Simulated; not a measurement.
**MgNH (triplet): the correlation ladder at angle Mg2–N1–H3 = 180.0°, 6-31G**

How much of the correlation energy of MgNH (triplet) does each wave-function method recover here?

The runs use an electronic-structure code, Gaussian basis; 6-31G, core rule «outside noble gas», up to 6 orbitals frozen.

To be run: UHF; CCSD(T) on ROHF; CCSD(T) on UHF; BCCD(T) on ROHF; CISD; CCSDT(Q) on ROHF; CCSDT(Q) on UHF; CCSDTQ on ROHF; CCSDTQ on UHF; CASSCF and MRCISD+Q, 4 electrons in 4 orbitals; CASSCF and NEVPT2, 4 electrons in 4 orbitals; Full CI.

23 further runs of the same task are left out: 14 for a known fault of the program, 5 that didn't finish, 4 set aside as unsound or not needed.

## (1) What is computed

The geometry derives from a PBE0/def2-TZVP stationary point (not a proven minimum). One angle is set to the value named; bond lengths are kept.

3 atoms, charge 0, spin multiplicity 3.

Atoms are counted from 1 here; the program's logs count them from 0.

Bond lengths: N1–Mg2 1.882 Å, N1–H3 1.011 Å. Angles: Mg2–N1–H3 180.0°.

In the tables R marks a restricted open-shell determinant and U an unrestricted one; 'pair' is the active space of 4 electrons in 4 orbitals; energies count from the table's Hartree-Fock row.

## (2) UHF

Contents of in.yaml:

```yaml
crystal:
  periodic: [false, false, false]
  atoms:
    - {symbol: N, position_ang: [0.000000, 0.000000, 0.290233]}
    - {symbol: Mg, position_ang: [0.000000, 0.000000, -1.591467]}
    - {symbol: H, position_ang: [0.000000, 0.000000, 1.301233]}
basis:
  gaussian: {orbitals: 6-31G}
magnetization: {spin_polarized: true, initial_magnetization: 2}
hamiltonian: {xc: hf}
output: {orbitals: {seedname: orbitals}}
```

Run with:

```
$ dft run in.yaml --threads 1 --pin off --events-out ev --progress --plain --max-ram 2393MiB
```

The program printed:

```text
Functional definition: HF
  name "HF"
  cite "Fock, Z. Phys. 61, 126 (1930) doi:10.1007/BF01340294"
  parent pbe
  exchange = exact_x
  correlation = 0
296 factors; integrals over basis functions are off by at most 2.7e-4 eV
mean field evaluation 1: about -6924.8962 eV, gradient 1.6e1 eV
mean field evaluation 2: about -6924.9414 eV, gradient 1.6e1 eV
mean field evaluation 4: about -6926.6899 eV, gradient 1.6e0 eV
mean field evaluation 8: about -6926.7700 eV, gradient 1.9e-1 eV
mean field evaluation 16: about -6922.4348 eV, gradient 1.7e1 eV
mean field evaluation 32: about -6925.0660 eV, gradient 2.7e-1 eV
mean field -6926.77109342 eV, -254.5541425490 hartree, gradient 2.5e-5 eV, S^2 2.006330; 0 other end points of the search recorded, 0 dependent functions left out
reference -6926.77109342 eV, -254.5541425490 hartree; 11, 9 occupied and 13, 15 virtual orbitals, 296 factors
Total energy: -6926.77109342 eV, -254.5541425490 hartree
```

It took 0.33 s on 1 thread of Intel Xeon at 2.60GHz, shared host.

From the report: ⟨S²⟩ of the determinant 2.006 (pure triplet: 2.00).

## (3) CCSD(T) on ROHF

in.yaml: that of step 2 with these lines changed.

```diff
@@ -8,4 +8,4 @@
   gaussian: {orbitals: 6-31G}
-magnetization: {spin_polarized: true, initial_magnetization: 2}
-hamiltonian: {xc: hf}
-output: {orbitals: {seedname: orbitals}}
+magnetization: {spin_polarized: false, initial_magnetization: 2}
+correlation: {method: ccsd_t, electrons: outside_noble_gas}
+output: {forces: true}
```

The command is unchanged.

The program printed (excerpt; [...] marks lines left out):

```text
Functional definition: HF
  name "HF"
  cite "Fock, Z. Phys. 61, 126 (1930) doi:10.1007/BF01340294"
  parent pbe
[...]
296 factors; integrals over basis functions are off by at most 2.7e-4 eV
[...]
mean field -6926.72735516 eV, -254.5525351976 hartree, gradient 2.7e-6 eV, S^2 2.000000; 5 other end points of the search recorded, 0 dependent functions left out
[...]
determinant -6926.72735516 eV, -254.5525351976 hartree, with singles and doubles -6929.59419351 eV, -254.6578895638 hartree
determinant -6924.94714576 eV, -254.4871137088 hartree, with singles and doubles -6927.82162724 eV, -254.5927489549 hartree
6 core orbitals not correlated: weight in the atoms' cores, before any rotation towards them, 1.000 or more for the frozen orbitals, at most 0.000 for the correlated occupied ones
reference -6926.72735516 eV, -254.5525351976 hartree; 5, 3 occupied and 13, 15 virtual orbitals, 296 factors
second order -2.48294896 eV of doubles, -0.02120204 eV of singles
cycle   1  -2.86788193 eV  change   -1.0e-3 eV  update   1.7e-3
[...]
cycle  10  -2.86988921 eV  change   -3.3e-7 eV  update   7.7e-7
perturbative correction -0.05557652 eV, -0.0020423993 hartree
[...]
Total energy: -6929.65282088 eV, -254.6600440800 hartree
Atom 0 at     0.000000     0.000000     0.290233 Å, force     0.000000     0.000000    -0.082548 eV/Å
Atom 1 at     0.000000     0.000000    -1.591467 Å, force    -0.000000     0.000000    -0.408967 eV/Å
Atom 2 at     0.000000     0.000000     1.301233 Å, force    -0.000000     0.000000     0.491514 eV/Å
Dipole moment:     0.000000    -0.000000    -0.086459 e Å
```

Run time: 0.87 s. Hardware: 1 thread of Intel Xeon at 2.60GHz, shared host.

From the report: correlation -2.9255 eV; T1 0.028; largest double amplitude 0.05.

## (4) CCSD(T) on UHF

in.yaml: that of step 3 with these lines changed.

```diff
@@ -8,3 +8,3 @@
   gaussian: {orbitals: 6-31G}
-magnetization: {spin_polarized: false, initial_magnetization: 2}
+magnetization: {spin_polarized: true, initial_magnetization: 2}
 correlation: {method: ccsd_t, electrons: outside_noble_gas}
```

The command is unchanged.

The program printed (excerpt; [...] marks lines left out):

```text
Functional definition: HF
  name "HF"
  cite "Fock, Z. Phys. 61, 126 (1930) doi:10.1007/BF01340294"
  parent pbe
[...]
296 factors; integrals over basis functions are off by at most 2.7e-4 eV
[...]
mean field -6926.77109342 eV, -254.5541425490 hartree, gradient 1.8e-6 eV, S^2 2.006330; 7 other end points of the search recorded, 0 dependent functions left out
determinant -6926.77109342 eV, -254.5541425490 hartree, with singles and doubles -6929.59505661 eV, -254.6579212822 hartree
determinant -6925.09145035 eV, -254.4924168048 hartree, with singles and doubles -6927.82338322 eV, -254.5928134859 hartree
6 core orbitals not correlated: weight in the atoms' cores, before any rotation towards them, 1.000 or more for the frozen orbitals, at most 0.000 for the correlated occupied ones
reference -6926.77109342 eV, -254.5541425490 hartree; 5, 3 occupied and 13, 15 virtual orbitals, 296 factors
second order -2.47201912 eV of doubles, -0.00000000 eV of singles
cycle   1  -2.82501120 eV  change   -1.0e-3 eV  update   1.8e-3
[...]
cycle  10  -2.82714492 eV  change   -7.2e-8 eV  update   7.6e-7
perturbative correction -0.05505274 eV, -0.0020231509 hartree
[...]
Total energy: -6929.65329108 eV, -254.6600613594 hartree
Atom 0 at     0.000000     0.000000     0.290233 Å, force     0.000000     0.000000    -0.082600 eV/Å
Atom 1 at     0.000000     0.000000    -1.591467 Å, force     0.000000     0.000000    -0.408379 eV/Å
Atom 2 at     0.000000     0.000000     1.301233 Å, force    -0.000000     0.000000     0.490979 eV/Å
Dipole moment:    -0.000000    -0.000000    -0.086851 e Å
```

It took 1.1 s on 1 thread of Intel Xeon at 2.60GHz, shared host.

From the report: ⟨S²⟩ of the determinant 2.006 (pure triplet: 2.00); correlation -2.8822 eV; T1 0.026; largest double amplitude 0.05.

## (5) BCCD(T) on ROHF

in.yaml: that of step 4 with these lines changed.

```diff
@@ -8,4 +8,3 @@
   gaussian: {orbitals: 6-31G}
-magnetization: {spin_polarized: true, initial_magnetization: 2}
-correlation: {method: ccsd_t, electrons: outside_noble_gas}
-output: {forces: true}
+magnetization: {spin_polarized: false, initial_magnetization: 2}
+correlation: {method: bccd_t, electrons: outside_noble_gas}
```

Same command.

The program printed (excerpt; [...] marks lines left out):

```text
Functional definition: HF
  name "HF"
  cite "Fock, Z. Phys. 61, 126 (1930) doi:10.1007/BF01340294"
  parent pbe
[...]
296 factors; integrals over basis functions are off by at most 2.7e-4 eV
[...]
mean field -6926.72735516 eV, -254.5525351976 hartree, gradient 2.7e-6 eV, S^2 2.000000; 5 other end points of the search recorded, 0 dependent functions left out
[...]
determinant -6926.72735516 eV, -254.5525351976 hartree, with singles and doubles -6929.59419351 eV, -254.6578895638 hartree
determinant -6924.94714576 eV, -254.4871137088 hartree, with singles and doubles -6927.82162724 eV, -254.5927489549 hartree
6 core orbitals not correlated: weight in the atoms' cores, before any rotation towards them, 1.000 or more for the frozen orbitals, at most 0.000 for the correlated occupied ones
reference -6926.72735516 eV, -254.5525351976 hartree; 5, 3 occupied and 13, 15 virtual orbitals, 296 factors
second order -2.48294896 eV of doubles, -0.02120204 eV of singles
cycle   1  -2.85221952 eV  change    1.5e-2 eV  update   1.2e-2
[...]
cycle  11  -2.85367185 eV  change   -5.1e-7 eV  update   4.2e-6
perturbative correction -0.07065192 eV, -0.0025964102 hartree
Total energy: -6929.65167892 eV, -254.6600021139 hartree
```

Run time: 0.81 s. Hardware: 1 thread of Intel Xeon at 2.60GHz, shared host.

From the report: correlation -2.9243 eV; largest double amplitude 0.05.

## (6) CISD

in.yaml: that of step 5 with these lines changed.

```diff
@@ -9,2 +9,2 @@
 magnetization: {spin_polarized: false, initial_magnetization: 2}
-correlation: {method: bccd_t, electrons: outside_noble_gas}
+correlation: {active_space: {ras: {orbitals: [3, 2, 13], electrons: 8, max_holes: 2, max_particles: 2}, fixed_orbitals: true}}
```

Launched as before.

The program printed:

```text
Functional definition: HF
  name "HF"
  cite "Fock, Z. Phys. 61, 126 (1930) doi:10.1007/BF01340294"
  parent pbe
  exchange = exact_x
  correlation = 0
296 factors; integrals over basis functions are off by at most 2.7e-4 eV
mean field evaluation 1: about -6925.0391 eV, gradient 2.1e1 eV
mean field evaluation 2: about -6925.0801 eV, gradient 2.1e1 eV
mean field evaluation 4: about -6926.6653 eV, gradient 2.9e0 eV
mean field evaluation 8: about -6926.7266 eV, gradient 2.6e-1 eV
mean field evaluation 16: about -6926.6125 eV, gradient 3.8e0 eV
mean field evaluation 32: about -6924.9471 eV, gradient 9.5e-7 eV
mean field -6926.72735516 eV, -254.5525351976 hartree, gradient 2.7e-6 eV, S^2 2.000000; 5 other end points of the search recorded, 0 dependent functions left out
reference -6926.72735516 eV, -254.5525351976 hartree; 11, 9 occupied and 13, 15 virtual orbitals, 296 factors
state -6929.49085258 eV, -254.6540918546 hartree
Total energy: -6929.49085258 eV, -254.6540918546 hartree
```

Run time: 0.69 s. Hardware: 1 thread of Intel Xeon at 2.60GHz, shared host.

From the report: 3,900 determinants.

## (7) CCSDT(Q) on ROHF

in.yaml: that of step 6 with these lines changed.

```diff
@@ -9,2 +9,2 @@
 magnetization: {spin_polarized: false, initial_magnetization: 2}
-correlation: {active_space: {ras: {orbitals: [3, 2, 13], electrons: 8, max_holes: 2, max_particles: 2}, fixed_orbitals: true}}
+correlation: {method: ccsdt_q, electrons: outside_noble_gas}
```

The command is unchanged.

The program printed (excerpt; [...] marks lines left out):

```text
Functional definition: HF
  name "HF"
  cite "Fock, Z. Phys. 61, 126 (1930) doi:10.1007/BF01340294"
  parent pbe
[...]
501 factors; integrals over basis functions are off by at most 1.4e-7 eV
[...]
mean field -6926.72763760 eV, -254.5525455771 hartree, gradient 2.7e-6 eV, S^2 2.000000; 5 other end points of the search recorded, 0 dependent functions left out
[...]
determinant -6926.72763760 eV, -254.5525455771 hartree, with singles and doubles -6929.59446717 eV, -254.6578996208 hartree
determinant -6924.94740734 eV, -254.4871233218 hartree, with singles and doubles -6927.82189909 eV, -254.5927589451 hartree
6 core orbitals not correlated: weight in the atoms' cores, before any rotation towards them, 1.000 or more for the frozen orbitals, at most 0.000 for the correlated occupied ones
reference -6926.72763760 eV, -254.5525455771 hartree; 5, 3 occupied and 13, 15 virtual orbitals, 501 factors
second order -2.48295593 eV of doubles, -0.02120159 eV of singles
cycle   1  -2.68456125 eV  change   -1.8e-1 eV  update   6.9e-2
[...]
cycle  23  -2.93816703 eV  change   -2.5e-7 eV  update   3.6e-7
perturbative correction -0.00742002 eV, -0.0002726809 hartree
Total energy: -6929.67322466 eV, -254.6607939049 hartree
```

Run time: 3.2 s. Hardware: 1 thread of Intel Xeon at 2.60GHz, shared host.

From the report: correlation -2.9456 eV; T1 0.028; largest double amplitude 0.05.

## (8) CCSDT(Q) on UHF

in.yaml: that of step 7 with these lines changed.

```diff
@@ -8,3 +8,3 @@
   gaussian: {orbitals: 6-31G}
-magnetization: {spin_polarized: false, initial_magnetization: 2}
+magnetization: {spin_polarized: true, initial_magnetization: 2}
 correlation: {method: ccsdt_q, electrons: outside_noble_gas}
```

The command is unchanged.

The program printed (excerpt; [...] marks lines left out):

```text
Functional definition: HF
  name "HF"
  cite "Fock, Z. Phys. 61, 126 (1930) doi:10.1007/BF01340294"
  parent pbe
[...]
501 factors; integrals over basis functions are off by at most 1.4e-7 eV
[...]
mean field -6926.77137464 eV, -254.5541528837 hartree, gradient 1.8e-6 eV, S^2 2.006329; 7 other end points of the search recorded, 0 dependent functions left out
determinant -6926.77137464 eV, -254.5541528837 hartree, with singles and doubles -6929.59533011 eV, -254.6579313330 hartree
determinant -6925.09171114 eV, -254.4924263888 hartree, with singles and doubles -6927.82365560 eV, -254.5928234958 hartree
6 core orbitals not correlated: weight in the atoms' cores, before any rotation towards them, 1.000 or more for the frozen orbitals, at most 0.000 for the correlated occupied ones
reference -6926.77137464 eV, -254.5541528837 hartree; 5, 3 occupied and 13, 15 virtual orbitals, 501 factors
second order -2.47202645 eV of doubles, -0.00000000 eV of singles
cycle   1  -2.64570223 eV  change   -1.7e-1 eV  update   6.9e-2
[...]
cycle  22  -2.89511216 eV  change   -4.6e-7 eV  update   4.0e-7
perturbative correction -0.00897193 eV, -0.0003297125 hartree
Total energy: -6929.67545873 eV, -254.6608760057 hartree
```

Run time: 3 s. Hardware: 1 thread of Intel Xeon at 2.60GHz, shared host.

From the report: ⟨S²⟩ of the determinant 2.006 (pure triplet: 2.00); correlation -2.9041 eV; T1 0.026; largest double amplitude 0.05.

[end of part 1 of 2]
